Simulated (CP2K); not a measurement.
# C2H8Si (SMILES C[SiH2]C): a chain of runs

Aim: a geometry optimisation (AM1), then vibrational wavenumbers of C2H8Si. 

Program for the calculation: CP2K 2026.2.

2 further runs of the same task are left out: 2 set aside as unsound or not needed.

**Measured values to compare with.**

NIST CCCBDB quotes, for the gas: dipole moment 0.75 D.

The results are compared with them further down.

**1. Starting point**

The species is C2H8Si (11 atoms), meant as a singlet with charge 0. As SMILES, `C[SiH2]C`. Geometry: relaxed at PBE0-D4/def2-TZVP. The run starts from this shape.

Bond lengths: C1–Si2 1.872 Å, Si2–C3 1.872 Å, C1–H4 1.092 Å, C1–H5 1.093 Å, C1–H6 1.093 Å, Si2–H7 1.491 Å, Si2–H8 1.491 Å, C3–H9 1.093 Å, C3–H10 1.092 Å, C3–H11 1.093 Å. Some angles: C1–Si2–C3 111.5°, C1–Si2–H7 109.5°, C1–Si2–H8 109.5°, C3–Si2–H7 109.5°, C3–Si2–H8 109.5°, Si2–C1–H4 111.0°, Si2–C1–H5 110.9°, Si2–C1–H6 110.9°, Si2–C3–H9 110.9°, Si2–C3–H10 111.0°.

**2. A geometry optimisation at AM1 (run 1)**

Contents of gas.inp:

```
&GLOBAL
 PROJECT_NAME gas
 RUN_TYPE GEO_OPT
 PRINT_LEVEL LOW
&END GLOBAL

# ionic moves
&MOTION
 &GEO_OPT
  OPTIMIZER LBFGS
  MAX_ITER 100
  MAX_FORCE 1.0E-04
  RMS_FORCE 6.7E-05
 &END GEO_OPT
 # extra output
 &PRINT
  &TRAJECTORY
   &EACH
    GEO_OPT 1
   &END EACH
  &END TRAJECTORY
  &FORCES ON
   &EACH
    GEO_OPT 1
   &END EACH
  &END FORCES
  &RESTART OFF
  &END RESTART
  &RESTART_HISTORY OFF
  &END RESTART_HISTORY
 &END PRINT
&END MOTION

&FORCE_EVAL
 METHOD QS
 &DFT
  CHARGE 0
  MULTIPLICITY 1
  &QS
   METHOD AM1
   EPS_DEFAULT 1.0E-10
   &SE
    &COULOMB
     CUTOFF [angstrom] 50
     RC_RANGE [angstrom] 0
    &END COULOMB
    &EXCHANGE
     CUTOFF [angstrom] 50
     RC_RANGE [angstrom] 0
    &END EXCHANGE
   &END SE
  &END QS
  # cluster boundary conditions
  &POISSON
   PERIODIC NONE
   POISSON_SOLVER ANALYTIC
  &END POISSON
  &SCF
   SCF_GUESS ATOMIC
   EPS_SCF 1.0E-07
   MAX_SCF 100
   ADDED_MOS 2
   &DIAGONALIZATION
    ALGORITHM STANDARD
   &END DIAGONALIZATION
   &MIXING
    METHOD DIRECT_P_MIXING
    ALPHA 0.4
   &END MIXING
  &END SCF
  &PRINT
   &MOMENTS
    PERIODIC F
    REFERENCE COM
    MAX_MOMENT 1
   &END MOMENTS
   &MULLIKEN OFF
   &END MULLIKEN
   &HIRSHFELD OFF
   &END HIRSHFELD
  &END PRINT
 &END DFT
 # structure
 &SUBSYS
  &CELL
   ABC [angstrom] 20.1 19.2 19
   PERIODIC NONE
  &END CELL
  &COORD
   C     -1.050200     0.967200    -0.661200
   Si    -0.309200    -0.653200    -0.087600
   C      1.346600    -0.392300     0.745700
   H     -2.015800     0.806900    -1.146100
   H     -0.391700     1.464600    -1.377800
   H     -1.204900     1.644900     0.182100
   H     -0.139900    -1.564200    -1.256100
   H     -1.245100    -1.319300     0.863300
   H      2.058200     0.075200     0.060400
   H      1.772600    -1.342000     1.077400
   H      1.244800     0.255200     1.620300
  &END COORD
  &TOPOLOGY
   &CENTER_COORDINATES
   &END CENTER_COORDINATES
  &END TOPOLOGY
 &END SUBSYS
&END FORCE_EVAL
```

Launch:

```
OMP_NUM_THREADS=1 cp2k.psmp gas.inp > gas.out
```

The log of the run:

```text
CP2K| version string:                                       CP2K version 2026.2
[...]
 GLOBAL| Method name                                                        CP2K
[...]
 GLOBAL| Run type                                                        GEO_OPT
[...]
                             - Atoms:                                         11
[...]
                             - Spherical basis functions:                     20
[...]
 Number of electrons:                                                         20
[...]
     1 P_Mix/Diag. 0.40E+00    0.0     0.76849660       -11.1278598708 -1.11E+01
[...]
  *** SCF run converged in    21 steps ***
[...]
 ENERGY| Total FORCE_EVAL ( QS ) energy [hartree]            -16.554129913892755
[...]
 OPT| Step number                                                              1
[...]
 OPT| Total energy [hartree]                                      -16.5569993148
[...]
 OPT| Step number                                                             20
[...]
 OPT| Total energy [hartree]                                      -16.5577602843
[...]
 OPT| Step number                                                             21
[...]
 OPT| Total energy [hartree]                                      -16.5577603511
[...]
 ***                    GEOMETRY OPTIMIZATION COMPLETED                      ***
[...]
     9 DIIS/Diag.  0.92E-07    0.0     0.00000003       -16.5577603511 -1.39E-13
  *** SCF run converged in     9 steps ***
  Core-core repulsion energy [eV]:                           1011.14383812567780
  Core Hamiltonian energy [eV]:                              -663.50380741984304
  Two-electron integral energy [eV]:                        -1596.39920685106995
  Electronic energy [eV]:                                   -1461.70341084537790
  Total energy [eV]:                                         -450.55957271970004
  Atomic reference energy [eV]:                               449.40081429936555
  Heat of formation [kcal/mol]:                               -26.72160609488737
[...]
 SE_DIPOLE| Moment [Debye]         -0.18990424      -0.39071175      -0.05398992
 SE_DIPOLE| Derivative [a.u.]       0.00000000       0.00000000       0.00000000
 ENERGY| Total FORCE_EVAL ( QS ) energy [hartree]            -16.557760351138572
[...]
```

Wall time 1.2 s (1 thread of Arm Neoverse N1, shared host); peak memory 0.14 GiB.

Step by step:

| step | energy from the first frame kept (eV) | largest force (eV/Å) |
| --- | --- | --- |
| 1 | 0.0000 | 0.3399 |
| 2 | -0.0065 | 0.2415 |
| 3 | -0.0178 | 0.1098 |
| 4 | -0.0188 | 0.0988 |
| 5 | -0.0193 | 0.0542 |
| 6 | -0.0199 | 0.0324 |
| 7 | -0.0202 | 0.0248 |
| 8 | -0.0203 | 0.0750 |
| 9 | -0.0204 | 0.0278 |
| 10 | -0.0205 | 0.0080 |
| 11 | -0.0205 | 0.0061 |
| 12 | -0.0205 | 0.0131 |
| 13 | -0.0205 | 0.0266 |
| 14 | -0.0206 | 0.0142 |
| 15 | -0.0206 | 0.0083 |
| 16 | -0.0206 | 0.0132 |
| 17 | -0.0207 | 0.0123 |
| 18 | -0.0207 | 0.0102 |
| 19 | -0.0207 | 0.0218 |
| 20 | -0.0207 | 0.0092 |
| 21 | -0.0207 | 0.0021 |
| 22 | -0.0207 | 0.0021 |

After the run. Bond lengths: C1–Si2 1.818 Å, Si2–C3 1.818 Å, C1–H4 1.115 Å, C1–H5 1.115 Å, C1–H6 1.115 Å, Si2–H7 1.464 Å, Si2–H8 1.464 Å, C3–H9 1.115 Å, C3–H10 1.115 Å, C3–H11 1.115 Å. Some angles: C1–Si2–C3 113.2°, C1–Si2–H7 109.1°, C1–Si2–H8 109.1°, C3–Si2–H7 109.1°, C3–Si2–H8 109.1°, Si2–C1–H4 111.6°, Si2–C1–H5 111.9°, Si2–C1–H6 111.9°, Si2–C3–H9 111.9°, Si2–C3–H10 111.6°.

**3. Vibrational wavenumbers at AM1 (run 2)**

Contents of qs.inp:

```
&GLOBAL
  PROJECT qs
  RUN_TYPE VIBRATIONAL_ANALYSIS
  PRINT_LEVEL LOW
&END GLOBAL

&VIBRATIONAL_ANALYSIS
  DX 0.01
  INTENSITIES T
  NPROC_REP 1
  &PRINT
    &PROGRAM_RUN_INFO ON
    &END PROGRAM_RUN_INFO
  &END PRINT
&END VIBRATIONAL_ANALYSIS

&FORCE_EVAL
  METHOD QS
  &DFT
    CHARGE 0
    MULTIPLICITY 1
    &QS
      METHOD AM1
      EPS_DEFAULT 1.0E-10
      &SE
        &COULOMB
          CUTOFF [angstrom] 50
          RC_RANGE [angstrom] 0
        &END COULOMB
        &EXCHANGE
          CUTOFF [angstrom] 50
          RC_RANGE [angstrom] 0
        &END EXCHANGE
      &END SE
    &END QS
    &POISSON
      PERIODIC NONE
      POISSON_SOLVER ANALYTIC
    &END POISSON
    &SCF
      SCF_GUESS ATOMIC
      EPS_SCF 1.0E-08
      MAX_SCF 100
      ADDED_MOS 2
      &DIAGONALIZATION
        ALGORITHM STANDARD
      &END DIAGONALIZATION
      &MIXING
        METHOD DIRECT_P_MIXING
        ALPHA 0.4
      &END MIXING
    &END SCF
    &PRINT
      &MOMENTS
        PERIODIC F
        REFERENCE COM
        MAX_MOMENT 1
      &END MOMENTS
      &MULLIKEN OFF
      &END MULLIKEN
      &HIRSHFELD OFF
      &END HIRSHFELD
    &END PRINT
  &END DFT
  &SUBSYS
    &CELL
      ABC [angstrom] 20.1 19.2 19
      PERIODIC NONE
    &END CELL
    &COORD
      C      8.991992    10.495989     8.728035
      Si     9.733843     8.935598     9.295199
      C     11.344326     9.161682    10.108880
      H      8.006403    10.326646     8.233821
      H      9.641479    11.022033     7.989505
      H      8.816893    11.204897     9.571203
      H      9.897403     8.038457     8.149636
      H      8.814530     8.278370    10.226238
      H     12.092674     9.631866     9.428467
      H     11.774730     8.189225    10.445540
      H     11.267925     9.814387    11.010125
    &END COORD
    &TOPOLOGY
      &CENTER_COORDINATES
      &END CENTER_COORDINATES
    &END TOPOLOGY
  &END SUBSYS
&END FORCE_EVAL
```

Launch:

```
OMP_NUM_THREADS=1 cp2k.psmp -i qs.inp -o qs.out
```

The log of the run:

```text
CP2K| version string:                                       CP2K version 2026.2
[...]
 GLOBAL| Method name                                                        CP2K
[...]
 GLOBAL| Run type                                           VIBRATIONAL_ANALYSIS
[...]
                             - Atoms:                                         11
[...]
                             - Spherical basis functions:                     20
[...]
  Dipole moment [Debye]
    X=   -0.00009031 Y=    0.00074864 Z=   -0.00377049     Total=     0.00384516
 VIB|
[...]
 VIB|Frequency (cm^-1)  6.8595876077E+01    7.1499434102E+01    1.9750625157E+02
 VIB|IR int (KM/Mole)   1.7520611253E-02    1.1327684438E-04    1.4362116623E+00
[...]
 VIB|Frequency (cm^-1)  3.0595203354E+03    3.0596882677E+03    3.0598481294E+03
 VIB|IR int (KM/Mole)   1.3128036608E+00    1.2564651208E+01    8.0085833287E+00
[...]
 VIB|Frequency (cm^-1)  3.0598860518E+03    3.1649608074E+03    3.1650758361E+03
 VIB|IR int (KM/Mole)   1.3528700593E+01    3.8102750100E+00    1.3908007524E+00
[...]
```

It took 3.6 s on 1 thread of Arm Neoverse N1, shared host; peak memory 0.14 GiB.

**4. Results**

| quantity | value |
| --- | --- |
| run 1, AM1: total energy at the end | -16.55776 Eh |
| run 1, AM1: dipole moment | 0.44 D |
| run 1, AM1: heat of formation | -26.7 kcal/mol |
| run 2, AM1: lowest harmonic wavenumber | 69 cm⁻¹ |
| run 2, AM1: highest harmonic wavenumber | 3165 cm⁻¹ |
| run 2, AM1: zero-point energy | 232.8 kJ/mol |

What this shows: The optimisation (run 1, AM1) took 21 steps. Experiment gives 0.75 D for the dipole moment (NIST CCCBDB), so the computed value is 0.31 D (42 %) too low. All 27 modes (run 2, AM1) are real, so the shape is a minimum at this level.
